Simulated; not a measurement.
Task: SnO$_{2}$ (rutile, P4_2/mnm) is relaxed with PBEsol in a plane-wave PAW code. What lattice parameters of the conventional cell result?

Result: a = 4.768 Å, c = 3.211 Å.

Task: Give the free coordinates with the occupied sites.

Result: In one choice of origin and axes:

```tsv
atom	site	symmetry	x	y	z
Sn	2a	m.mm	0.0000	0.0000	0.0000
O	4f	m.2m	0.3063	0.3063	0.0000
```

Task: Is it a metal or does it have a gap at this level?

Result: A gap of 0.92 eV, direct.

Measured, for comparison: a (Å) 4.737 [room temperature; as given in Zenji Hiroi, Progress in Solid State Chemistry (2015), arXiv:1503.02262] against 4.768; c (Å) 3.186 [room temperature; as given in Zenji Hiroi, Progress in Solid State Chemistry (2015), arXiv:1503.02262] against 3.211. The calculation is for a static lattice.

Symmetry was held in the PBEsol relaxation. Scalar-relativistic: spin–orbit coupling is off unless named, which matters more the heavier the elements.

Potentials: the earlier of the program's two PAW sets. The files were generated under PBE; for other functionals the program regenerates the frozen cores, and for LDA and PBEsol the local potential too.
